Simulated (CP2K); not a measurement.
# C2H4O (SMILES C1CO1) at GFN1-xTB

What is the energy difference between two shapes of C2H4O at GFN1-xTB? 

The calculation is run with CP2K 2026.2.

**The experiment to reproduce.**

From NIST CCCBDB, for the gas: dipole moment 1.89 D.

The session ends by setting its results against them.

### Step 1. The system as given

The species is C2H4O (7 atoms), typed as a singlet with charge 0. SMILES: `C1CO1`. The shape is that of a PBE0-D4/def2-TZVP optimisation.

Bond lengths: C1–C2 1.458 Å, C1–O3 1.416 Å, C2–O3 1.416 Å, C1–H4 1.087 Å, C1–H5 1.087 Å, C2–H6 1.087 Å, C2–H7 1.087 Å. Some angles: C1–C2–O3 59.0°, C2–C1–O3 59.0°, C1–O3–C2 62.0°, C1–C2–H6 119.5°, C1–C2–H7 119.5°, O3–C2–H6 115.3°, O3–C2–H7 115.3°, C2–C1–H4 119.5°, C2–C1–H5 119.5°, O3–C1–H4 115.3°.

### Step 2. The energy at GFN1-xTB

The input, molecule.inp:

```
&GLOBAL
 PROJECT_NAME molecule
 RUN_TYPE ENERGY
 PRINT_LEVEL MEDIUM
&END GLOBAL
&FORCE_EVAL
 METHOD QS
 &DFT
  &QS
   METHOD XTB
   EPS_DEFAULT 1.0E-10
   &XTB
    GFN_TYPE 1
    CHECK_ATOMIC_CHARGES F
   &END XTB
  &END QS
  &POISSON
   PERIODIC NONE
   POISSON_SOLVER ANALYTIC
  &END POISSON
  &SCF
   SCF_GUESS ATOMIC
   EPS_SCF 1.0E-07
   MAX_SCF 80
   ADDED_MOS 2
   &DIAGONALIZATION
    ALGORITHM STANDARD
   &END DIAGONALIZATION
   &MIXING
    METHOD BROYDEN_MIXING
    ALPHA 0.4
    NBUFFER 8
   &END MIXING
   &SMEAR ON
    METHOD FERMI_DIRAC
    ELECTRONIC_TEMPERATURE [K] 300
   &END SMEAR
  &END SCF
  &PRINT
   &MOMENTS
    PERIODIC F
    REFERENCE COM
    MAX_MOMENT 1
   &END MOMENTS
   &MO ON
    ENERGIES T
    OCCUPATION_NUMBERS T
    NDIGITS 6
    &EACH
     QS_SCF 0
    &END EACH
    ADD_LAST NUMERIC
   &END MO
   &HIRSHFELD OFF
   &END HIRSHFELD
  &END PRINT
 &END DFT
 &SUBSYS
  &CELL
   ABC 18.9 17.8 18.7
   PERIODIC NONE
  &END CELL
  &COORD
   C     -0.604500    -0.272900    -0.303700
   C      0.650000     0.164200     0.297000
   O     -0.339900     1.100600    -0.086300
   H     -0.619200    -0.584700    -1.344900
   H     -1.378400    -0.703100     0.326900
   H      0.797000     0.054800     1.368500
   H      1.556200     0.173200    -0.303300
  &END COORD
  &TOPOLOGY
   &CENTER_COORDINATES
   &END CENTER_COORDINATES
  &END TOPOLOGY
 &END SUBSYS
&END FORCE_EVAL
```

Run with:

```sh
$ OMP_NUM_THREADS=1 cp2k.psmp molecule.inp > molecule.out
```

Standard output:

```text
CP2K| version string:                                       CP2K version 2026.2
 CP2K| Input file name                                              molecule.inp

[... 50 lines left out ...]
 xTB| tblite SCC mixer min weight:                                     1.000E+00
[... 135 lines left out ...]
  Step     Update method      Time    Convergence         Total energy    Change
[... 24 lines left out ...]
  Repulsive potential energy:                                   0.10349986137740
[... 2 lines left out ...]
  Dispersion energy:                                           -0.00116743807397
[... 4 lines left out ...]
  Total energy:                                               -11.04615005863031
[... 15 lines left out ...]
 TB_DIPOLE| Ref. Point [Bohr]      17.49545059      17.09652345      17.58599933
[... 2 lines left out ...]
 TB_DIPOLE| Derivative [a.u.]       0.00000000       0.00000000       0.00000000
[... 46 lines left out ...]
 -------------------------------------------------------------------------------
```

It took 0.57 s on 1 thread of Arm Neoverse N1, shared host; peak memory 0.15 GiB.

### Step 3. The distorted shape

The input, gas.inp:

```
&FORCE_EVAL
   METHOD Quickstep
   &DFT
      CHARGE 0
      MULTIPLICITY 1
      &QS
         METHOD XTB
         EPS_DEFAULT 1.0E-10
         &XTB
            GFN_TYPE 1
            CHECK_ATOMIC_CHARGES F
         &END XTB
      &END QS
      &POISSON
         PERIODIC NONE
         POISSON_SOLVER ANALYTIC
      &END POISSON
      &SCF
         SCF_GUESS ATOMIC
         EPS_SCF 1.0E-07
         MAX_SCF 80
         ADDED_MOS 2
         &DIAGONALIZATION
            ALGORITHM STANDARD
         &END DIAGONALIZATION
         &MIXING
            METHOD BROYDEN_MIXING
            ALPHA 0.4
            NBUFFER 8
         &END MIXING
         &SMEAR ON
            METHOD FERMI_DIRAC
            ELECTRONIC_TEMPERATURE [K] 300
         &END SMEAR
      &END SCF
      # extra output
      &PRINT
         &MOMENTS
            PERIODIC F
            REFERENCE COM
            MAX_MOMENT 1
         &END MOMENTS
         &MO ON
            ENERGIES T
            OCCUPATION_NUMBERS T
            NDIGITS 6
            &EACH
               QS_SCF 0
            &END EACH
            ADD_LAST NUMERIC
         &END MO
         &HIRSHFELD OFF
         &END HIRSHFELD
      &END PRINT
   &END DFT
   &SUBSYS
      # vacuum box
      &CELL
         ABC [angstrom] 18.9 17.8 18.7
         PERIODIC NONE
      &END CELL
      &COORD
         C     -0.578041    -0.135556    -0.281961
         C      0.650000     0.164200     0.297000
         O     -0.339900     1.100600    -0.086300
         H     -0.619200    -0.584700    -1.344900
         H     -1.378400    -0.703100     0.326900
         H      0.797000     0.054800     1.368500
         H      1.556200     0.173200    -0.303300
      &END COORD
      &TOPOLOGY
         &CENTER_COORDINATES
         &END CENTER_COORDINATES
      &END TOPOLOGY
   &END SUBSYS
&END FORCE_EVAL

&GLOBAL
   PROJECT gas
   RUN_TYPE ENERGY
   PRINT_LEVEL MEDIUM
&END GLOBAL
```

Run with:

```sh
$ OMP_NUM_THREADS=1 cp2k.psmp -i gas.inp > gas.out 2>&1
```

Standard output:

```text
CP2K| version string:                                       CP2K version 2026.2
 CP2K| Input file name                                                   gas.inp

[... 50 lines left out ...]
 xTB| tblite SCC mixer min weight:                                     1.000E+00
[... 135 lines left out ...]
  Step     Update method      Time    Convergence         Total energy    Change
[... 28 lines left out ...]
  Repulsive potential energy:                                   0.11722177403072
[... 2 lines left out ...]
  Dispersion energy:                                           -0.00116862376569
[... 4 lines left out ...]
  Total energy:                                               -11.02708664499154
[... 15 lines left out ...]
 TB_DIPOLE| Ref. Point [Bohr]      17.50908290      17.16728636      17.59719978
[... 2 lines left out ...]
 TB_DIPOLE| Derivative [a.u.]       0.00000000       0.00000000       0.00000000
[... 46 lines left out ...]
 -------------------------------------------------------------------------------
```

Run time: 0.55 s. Hardware: 1 thread of Arm Neoverse N1, shared host; peak memory 0.15 GiB.

### Step 4. Results

Level: GFN1-xTB.

| quantity | value |
| --- | --- |
| first shape: total energy | -11.04615 Eh |
| first shape: dipole moment (from atomic charges alone) | 2.77 D |
| first shape: HOMO energy | -12.57 eV |
| first shape: LUMO energy | -3.65 eV |
| first shape: HOMO–LUMO gap | 8.92 eV |
| first shape: dispersion energy | -3.07 kJ/mol |
| distorted shape: total energy | -11.02709 Eh |
| distorted shape: dipole moment (from atomic charges alone) | 2.43 D |
| distorted shape: HOMO energy | -12.44 eV |
| distorted shape: LUMO energy | -3.65 eV |
| distorted shape: HOMO–LUMO gap | 8.78 eV |
| distorted shape: dispersion energy | -3.07 kJ/mol |
| energy change with the atoms displaced | 0.519 eV |

What this shows: With the atoms displaced the energy rises by 0.52 eV (12.0 kcal/mol). The first shape isn't relaxed at this level, so the change isn't measured from a minimum. Experiment gives 1.89 D for the dipole moment (NIST CCCBDB), so the computed value is 0.88 D (47 %) too high. Mulliken charges (distorted shape) run from -0.43 on O3 to +0.23 on C1.
